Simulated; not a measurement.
# BSiCl (singlet): PBE, r2SCAN, PBE0, B3LYP, wB97M-V, B2PLYP, RKS PBE0 over vertical spin and charge gaps and displaced geometries, cc-pVDZ

Aim: run BSiCl (singlet) with these functionals over vertical spin and charge gaps and displaced geometries, and hold them against the top wave-function level at the same points.

Computed with an electronic-structure code, Gaussian basis. Level: cc-pVDZ, all electrons in the functionals, frozen cores in the correlation of double hybrids and RPA.

Plan: PBE, r2SCAN, PBE0, B3LYP, wB97M-V, B2PLYP, RKS PBE0, at charge 0, singlet; charge 0, triplet; charge 1, doublet; displaced geometry v1; displaced geometry v2 (not every functional at every point).

27 further runs of the same task are left out: 1 for a known fault of the program, 16 that didn't finish, 10 set aside as unsound or not needed.

### 1 The geometry

The geometry is a PBE0/def2-TZVP stationary point (not a proven minimum).

3 atoms, charge 0, spin multiplicity 1.

Atoms are counted from 1 here; the program's logs count them from 0.

Bond lengths: Cl1–B2 1.685 Å, B2–Si3 1.896 Å. Angles: Cl1–B2–Si3 180.0°.

No dispersion term is added; wB97M-V holds VV10 nonlocal correlation. B3LYP takes the VWN-RPA correlation.

The geometry shown and the zero of energy belong to the point charge 0, singlet. The yardstick, UCCSD(T), and other wave-function levels (R restricted, U unrestricted, valence and pair active spaces) come from earlier runs.

### 2 PBE, charge 0, singlet

Input file in.yaml:

```yaml
crystal:
  periodic: [false, false, false]
  atoms:
    - {symbol: Cl, position_ang: [0.000000, 0.000000, 1.755629]}
    - {symbol: B, position_ang: [0.000000, 0.000000, 0.070266]}
    - {symbol: Si, position_ang: [0.000000, 0.000000, -1.825895]}
basis:
  gaussian: {orbitals: cc-pVDZ}
magnetization: {spin_polarized: true, initial_magnetization: 0}
hamiltonian: {xc: {name: PBE}}
output: {orbitals: {seedname: orbitals}}
```

Launch:

```bash
dft run in.yaml --threads 1 --pin off --events-out ev --progress --plain --max-ram 2393MiB
```

Standard output, shortened:

```text
Functional definition: PBE
  name "PBE"
  cite "Perdew, Burke & Ernzerhof, Phys. Rev. Lett. 77, 3865 (1996) doi:10.1103/PhysRevLett.77.3865"
  parent pbe
[...]
512 factors; integrals over basis functions are off by at most 1.1e-3 eV
[...]
mean field -21064.11132267 eV, -774.0918133405 hartree, gradient 3.0e-5 eV, S^2 1.005764; 11 other end points of the search recorded, 0 dependent functions left out
reference -21064.11135015 eV, -774.0918143505 hartree; 18, 18 occupied and 32, 32 virtual orbitals, 512 factors
Total energy: -21064.11135015 eV, -774.0918143505 hartree
```

Run time: 48 s. Hardware: 1 thread of Intel Xeon at 2.50GHz, shared host.

From the report: ⟨S²⟩ of the determinant 1.006 (pure singlet: 0.00). The determinant is far from a pure spin state, so its energy mixes those of several spin states (harmless only where they are near-degenerate, as at dissociation).

### 3 PBE, charge 0, triplet

Changes to in.yaml since step 2:

```diff
@@ -8,3 +8,3 @@
   gaussian: {orbitals: cc-pVDZ}
-magnetization: {spin_polarized: true, initial_magnetization: 0}
+magnetization: {spin_polarized: true, initial_magnetization: 2}
 hamiltonian: {xc: {name: PBE}}
```

Same command.

Standard output, shortened:

```text
Functional definition: PBE
  name "PBE"
  cite "Perdew, Burke & Ernzerhof, Phys. Rev. Lett. 77, 3865 (1996) doi:10.1103/PhysRevLett.77.3865"
  parent pbe
[...]
512 factors; integrals over basis functions are off by at most 1.1e-3 eV
[...]
mean field -21064.33008382 eV, -774.0998526646 hartree, gradient 4.9e-5 eV, S^2 2.008281; 0 other end points of the search recorded, 0 dependent functions left out
reference -21064.33011228 eV, -774.0998537105 hartree; 19, 17 occupied and 31, 33 virtual orbitals, 512 factors
Total energy: -21064.33011228 eV, -774.0998537105 hartree
```

Wall time 6.5 s (1 thread of Intel Xeon at 2.50GHz, shared host).

From the report: ⟨S²⟩ of the determinant 2.008 (pure triplet: 2.00).

From charge 0, singlet: -5.0 kcal/mol.

### 4 PBE, charge 1, doublet

Changes to in.yaml since step 3:

```diff
@@ -8,3 +8,4 @@
   gaussian: {orbitals: cc-pVDZ}
-magnetization: {spin_polarized: true, initial_magnetization: 2}
+total_charge: 1
+magnetization: {spin_polarized: true, initial_magnetization: 1}
 hamiltonian: {xc: {name: PBE}}
```

Launched as before.

Standard output, shortened:

```text
Functional definition: PBE
  name "PBE"
  cite "Perdew, Burke & Ernzerhof, Phys. Rev. Lett. 77, 3865 (1996) doi:10.1103/PhysRevLett.77.3865"
  parent pbe
[...]
512 factors; integrals over basis functions are off by at most 1.1e-3 eV
[...]
mean field -21055.94186266 eV, -773.7915912229 hartree, gradient 1.3e-5 eV, S^2 0.754009; 10 other end points of the search recorded, 0 dependent functions left out
reference -21055.94188962 eV, -773.7915922136 hartree; 18, 17 occupied and 32, 33 virtual orbitals, 512 factors
Total energy: -21055.94188962 eV, -773.7915922136 hartree
```

Wall time 25 s (1 thread of Intel Xeon at 2.50GHz, shared host).

From the report: ⟨S²⟩ of the determinant 0.754 (pure doublet: 0.75).

From charge 0, singlet: +188.4 kcal/mol.

### 5 PBE, displaced geometry v1

Input file in.yaml:

```yaml
crystal:
  periodic: [false, false, false]
  atoms:
    - {symbol: Cl, position_ang: [-0.015433, -0.009008, 1.777269]}
    - {symbol: B, position_ang: [-0.016266, -0.025151, 0.080753]}
    - {symbol: Si, position_ang: [0.031698, 0.034159, -1.858022]}
basis:
  gaussian: {orbitals: cc-pVDZ}
magnetization: {spin_polarized: true, initial_magnetization: 0}
hamiltonian: {xc: {name: PBE}}
output: {orbitals: {seedname: orbitals}}
```

The command is unchanged.

Standard output, shortened:

```text
Functional definition: PBE
  name "PBE"
  cite "Perdew, Burke & Ernzerhof, Phys. Rev. Lett. 77, 3865 (1996) doi:10.1103/PhysRevLett.77.3865"
  parent pbe
[...]
512 factors; integrals over basis functions are off by at most 1.0e-3 eV
[...]
mean field -21064.11956833 eV, -774.0921163632 hartree, gradient 1.7e-6 eV, S^2 1.005885; 11 other end points of the search recorded, 0 dependent functions left out
reference -21064.11959586 eV, -774.0921173746 hartree; 18, 18 occupied and 32, 32 virtual orbitals, 512 factors
Total energy: -21064.11959586 eV, -774.0921173746 hartree
```

It took 27 s on 1 thread of Intel Xeon at 2.50GHz, shared host.

From the report: ⟨S²⟩ of the determinant 1.006 (pure singlet: 0.00). The determinant is far from a pure spin state, so its energy mixes those of several spin states (harmless only where they are near-degenerate, as at dissociation).

From charge 0, singlet: -0.2 kcal/mol.

### 6 PBE, displaced geometry v2

Input file in.yaml:

```yaml
crystal:
  periodic: [false, false, false]
  atoms:
    - {symbol: Cl, position_ang: [0.084376, 0.005225, 1.750627]}
    - {symbol: B, position_ang: [-0.080498, 0.013599, 0.076857]}
    - {symbol: Si, position_ang: [-0.003878, -0.018825, -1.827484]}
basis:
  gaussian: {orbitals: cc-pVDZ}
magnetization: {spin_polarized: true, initial_magnetization: 0}
hamiltonian: {xc: {name: PBE}}
output: {orbitals: {seedname: orbitals}}
```

The command is unchanged.

Standard output, shortened:

```text
Functional definition: PBE
  name "PBE"
  cite "Perdew, Burke & Ernzerhof, Phys. Rev. Lett. 77, 3865 (1996) doi:10.1103/PhysRevLett.77.3865"
  parent pbe
[...]
512 factors; integrals over basis functions are off by at most 1.0e-3 eV
[...]
mean field -21064.09979940 eV, -774.0913898681 hartree, gradient 2.6e-6 eV, S^2 1.005956; 11 other end points of the search recorded, 0 dependent functions left out
reference -21064.09982688 eV, -774.0913908781 hartree; 18, 18 occupied and 32, 32 virtual orbitals, 512 factors
Total energy: -21064.09982688 eV, -774.0913908781 hartree
```

Wall time 54 s (1 thread of Intel Xeon at 2.50GHz, shared host).

From the report: ⟨S²⟩ of the determinant 1.006 (pure singlet: 0.00). The determinant is far from a pure spin state, so its energy mixes those of several spin states (harmless only where they are near-degenerate, as at dissociation).

From charge 0, singlet: +0.3 kcal/mol.

### 7 r2SCAN, charge 0, singlet

Input file in.yaml:

```yaml
crystal:
  periodic: [false, false, false]
  atoms:
    - {symbol: Cl, position_ang: [0.000000, 0.000000, 1.755629]}
    - {symbol: B, position_ang: [0.000000, 0.000000, 0.070266]}
    - {symbol: Si, position_ang: [0.000000, 0.000000, -1.825895]}
basis:
  gaussian: {orbitals: cc-pVDZ}
magnetization: {spin_polarized: true, initial_magnetization: 0}
hamiltonian: {xc: {name: r2SCAN}}
output: {forces: true}
```

Launched as before.

Standard output:

```text
Functional definition: r2SCAN
  name "r2SCAN"
  cite "Furness, Kaplan, Ning, Perdew & Sun, J. Phys. Chem. Lett. 11, 8208 (2020) doi:10.1021/acs.jpclett.0c02405"
  cite "Furness, Kaplan, Ning, Perdew & Sun, J. Phys. Chem. Lett. 11, 9248 (2020) doi:10.1021/acs.jpclett.0c03077"
  parent r2scan
  parameter k0 = 0.174
  parameter k1 = 0.065
  parameter a1 = 4.9479
  exchange = r2scan_x(k0 = k0, k1 = k1, a1 = a1)
  correlation = r2scan_c
512 factors; integrals over basis functions are off by at most 1.1e-3 eV
mean field evaluation 1: about -21070.1153 eV, gradient 1.4e1 eV
mean field evaluation 2: about -21066.9983 eV, gradient 2.4e1 eV
mean field evaluation 4: about -21071.1974 eV, gradient 5.1e0 eV
mean field evaluation 8: about -21071.4599 eV, gradient 9.8e-1 eV
mean field evaluation 16: about -21072.3606 eV, gradient 5.4e-6 eV
mean field evaluation 32: about -21072.3606 eV, gradient 8.0e-5 eV
mean field evaluation 64: about -21069.6936 eV, gradient 5.6e0 eV
mean field evaluation 96: about -21071.4706 eV, gradient 2.9e-1 eV
mean field -21072.36058652 eV, -774.3949681956 hartree, gradient 6.0e-5 eV, S^2 1.011801; 9 other end points of the search recorded, 0 dependent functions left out
the calculation of the forces begins
reference -21072.36059480 eV, -774.3949684998 hartree; 18, 18 occupied and 32, 32 virtual orbitals, 512 factors
Total energy: -21072.36059480 eV, -774.3949684998 hartree
Atom 0 at     0.000000     0.000000     1.755629 Å, force     0.000000    -0.000000     0.743779 eV/Å
Atom 1 at     0.000000     0.000000     0.070266 Å, force    -0.000000     0.000000    -0.515690 eV/Å
Atom 2 at     0.000000     0.000000    -1.825895 Å, force    -0.000000    -0.000000    -0.228090 eV/Å
Dipole moment:    -0.000000    -0.000000     0.271292 e Å
```

Run time: 88 s. Hardware: 1 thread of Intel Xeon at 2.50GHz, shared host.

From the report: ⟨S²⟩ of the determinant 1.012 (pure singlet: 0.00). The determinant is far from a pure spin state, so its energy mixes those of several spin states (harmless only where they are near-degenerate, as at dissociation).

### 8 r2SCAN, charge 0, triplet

Changes to in.yaml since step 7:

```diff
@@ -8,3 +8,3 @@
   gaussian: {orbitals: cc-pVDZ}
-magnetization: {spin_polarized: true, initial_magnetization: 0}
+magnetization: {spin_polarized: true, initial_magnetization: 2}
 hamiltonian: {xc: {name: r2SCAN}}
```

Same command.

Standard output:

```text
Functional definition: r2SCAN
  name "r2SCAN"
  cite "Furness, Kaplan, Ning, Perdew & Sun, J. Phys. Chem. Lett. 11, 8208 (2020) doi:10.1021/acs.jpclett.0c02405"
  cite "Furness, Kaplan, Ning, Perdew & Sun, J. Phys. Chem. Lett. 11, 9248 (2020) doi:10.1021/acs.jpclett.0c03077"
  parent r2scan
  parameter k0 = 0.174
  parameter k1 = 0.065
  parameter a1 = 4.9479
  exchange = r2scan_x(k0 = k0, k1 = k1, a1 = a1)
  correlation = r2scan_c
512 factors; integrals over basis functions are off by at most 1.1e-3 eV
mean field evaluation 1: about -21070.8751 eV, gradient 1.5e1 eV
mean field evaluation 2: about -21068.0546 eV, gradient 2.4e1 eV
mean field evaluation 4: about -21072.4685 eV, gradient 2.4e0 eV
mean field evaluation 8: about -21072.5210 eV, gradient 3.4e-2 eV
mean field -21072.52100152 eV, -774.4008633380 hartree, gradient 7.8e-5 eV, S^2 2.016816; 0 other end points of the search recorded, 0 dependent functions left out
the calculation of the forces begins
reference -21072.52101002 eV, -774.4008636507 hartree; 19, 17 occupied and 31, 33 virtual orbitals, 512 factors
Total energy: -21072.52101002 eV, -774.4008636507 hartree
Atom 0 at     0.000000     0.000000     1.755629 Å, force    -0.000000     0.000000     0.745398 eV/Å
Atom 1 at     0.000000     0.000000     0.070266 Å, force     0.000000     0.000000    -0.614908 eV/Å
Atom 2 at     0.000000     0.000000    -1.825895 Å, force    -0.000000    -0.000000    -0.130490 eV/Å
Dipole moment:    -0.000000    -0.000000     0.272213 e Å
```

It took 17 s on 1 thread of Intel Xeon at 2.50GHz, shared host.

From the report: ⟨S²⟩ of the determinant 2.017 (pure triplet: 2.00).

From charge 0, singlet: -3.7 kcal/mol.

### 9 r2SCAN, charge 1, doublet

Changes to in.yaml since step 8:

```diff
@@ -8,3 +8,4 @@
   gaussian: {orbitals: cc-pVDZ}
-magnetization: {spin_polarized: true, initial_magnetization: 2}
+total_charge: 1
+magnetization: {spin_polarized: true, initial_magnetization: 1}
 hamiltonian: {xc: {name: r2SCAN}}
```

Same command.

Standard output:

```text
Functional definition: r2SCAN
  name "r2SCAN"
  cite "Furness, Kaplan, Ning, Perdew & Sun, J. Phys. Chem. Lett. 11, 8208 (2020) doi:10.1021/acs.jpclett.0c02405"
  cite "Furness, Kaplan, Ning, Perdew & Sun, J. Phys. Chem. Lett. 11, 9248 (2020) doi:10.1021/acs.jpclett.0c03077"
  parent r2scan
  parameter k0 = 0.174
  parameter k1 = 0.065
  parameter a1 = 4.9479
  exchange = r2scan_x(k0 = k0, k1 = k1, a1 = a1)
  correlation = r2scan_c
512 factors; integrals over basis functions are off by at most 1.1e-3 eV
mean field evaluation 1: about -21060.5452 eV, gradient 2.1e1 eV
mean field evaluation 2: about -21027.8298 eV, gradient 7.0e1 eV
mean field evaluation 4: about -21063.2780 eV, gradient 1.0e1 eV
mean field evaluation 8: about -21063.9375 eV, gradient 7.6e-2 eV
mean field evaluation 16: about -21063.9376 eV, gradient 3.2e-5 eV
mean field evaluation 32: about -21063.9408 eV, gradient 1.1e-1 eV
mean field -21063.94205713 eV, -774.0855929468 hartree, gradient 1.7e-5 eV, S^2 0.872865; 6 other end points of the search recorded, 0 dependent functions left out
the calculation of the forces begins
reference -21063.94206601 eV, -774.0855932732 hartree; 18, 17 occupied and 32, 33 virtual orbitals, 512 factors
WARN: the results are in doubt because the forces break the atoms' symmetry
Total energy: -21063.94206601 eV, -774.0855932732 hartree
Atom 0 at     0.000000     0.000000     1.755629 Å, force    -0.000499     0.000000    -1.273419 eV/Å
Atom 1 at     0.000000     0.000000     0.070266 Å, force     0.000943     0.000000     3.545707 eV/Å
Atom 2 at     0.000000     0.000000    -1.825895 Å, force    -0.000444    -0.000000    -2.272288 eV/Å
Dipole moment:    -0.003652    -0.000000    -0.555364 e Å
In doubt: the forces break the atoms' symmetry
```

Wall time 29 s (1 thread of Intel Xeon at 2.50GHz, shared host).

From the report: ⟨S²⟩ of the determinant 0.873 (pure doublet: 0.75). Mind the lines of doubt at the end of the log.

From charge 0, singlet: +194.1 kcal/mol.

### 10 r2SCAN, displaced geometry v1

Input file in.yaml:

```yaml
crystal:
  periodic: [false, false, false]
  atoms:
    - {symbol: Cl, position_ang: [-0.015433, -0.009008, 1.777269]}
    - {symbol: B, position_ang: [-0.016266, -0.025151, 0.080753]}
    - {symbol: Si, position_ang: [0.031698, 0.034159, -1.858022]}
basis:
  gaussian: {orbitals: cc-pVDZ}
magnetization: {spin_polarized: true, initial_magnetization: 0}
hamiltonian: {xc: {name: r2SCAN}}
output: {forces: true}
```

Launched as before.

Standard output:

```text
Functional definition: r2SCAN
  name "r2SCAN"
  cite "Furness, Kaplan, Ning, Perdew & Sun, J. Phys. Chem. Lett. 11, 8208 (2020) doi:10.1021/acs.jpclett.0c02405"
  cite "Furness, Kaplan, Ning, Perdew & Sun, J. Phys. Chem. Lett. 11, 9248 (2020) doi:10.1021/acs.jpclett.0c03077"
  parent r2scan
  parameter k0 = 0.174
  parameter k1 = 0.065
  parameter a1 = 4.9479
  exchange = r2scan_x(k0 = k0, k1 = k1, a1 = a1)
  correlation = r2scan_c
512 factors; integrals over basis functions are off by at most 1.0e-3 eV
mean field evaluation 1: about -21070.2847 eV, gradient 1.3e1 eV
mean field evaluation 2: about -21067.2404 eV, gradient 2.3e1 eV
mean field evaluation 4: about -21071.2053 eV, gradient 5.0e0 eV
mean field evaluation 8: about -21071.4765 eV, gradient 1.1e0 eV
mean field evaluation 16: about -21072.3577 eV, gradient 1.2e-5 eV
mean field evaluation 32: about -21072.3577 eV, gradient 4.1e-3 eV
mean field evaluation 64: about -21072.2072 eV, gradient 3.4e0 eV
mean field evaluation 96: about -21072.3576 eV, gradient 1.8e-2 eV
mean field evaluation 128: about -21071.1764 eV, gradient 4.6e0 eV
mean field evaluation 160: about -21071.4725 eV, gradient 1.4e-3 eV
mean field evaluation 192: about -21071.8377 eV, gradient 1.3e0 eV
mean field -21072.35766332 eV, -774.3948607698 hartree, gradient 2.0e-10 eV, S^2 1.012037; 13 other end points of the search recorded, 0 dependent functions left out
the calculation of the forces begins
reference -21072.35767161 eV, -774.3948610745 hartree; 18, 18 occupied and 32, 32 virtual orbitals, 512 factors
Total energy: -21072.35767161 eV, -774.3948610745 hartree
Atom 0 at    -0.015433    -0.009008     1.777269 Å, force    -0.018225    -0.025397     0.409195 eV/Å
Atom 1 at    -0.016266    -0.025151     0.080753 Å, force     0.048259     0.068228    -0.971456 eV/Å
Atom 2 at     0.031698     0.034159    -1.858022 Å, force    -0.030033    -0.042831     0.562260 eV/Å
Dipole moment:    -0.003722    -0.003709     0.252277 e Å
```

Run time: 2.1 min. Hardware: 1 thread of Intel Xeon at 2.50GHz, shared host.

From the report: ⟨S²⟩ of the determinant 1.012 (pure singlet: 0.00). The determinant is far from a pure spin state, so its energy mixes those of several spin states (harmless only where they are near-degenerate, as at dissociation).

From charge 0, singlet: +0.1 kcal/mol.

(Continued in part 2 of 4.)
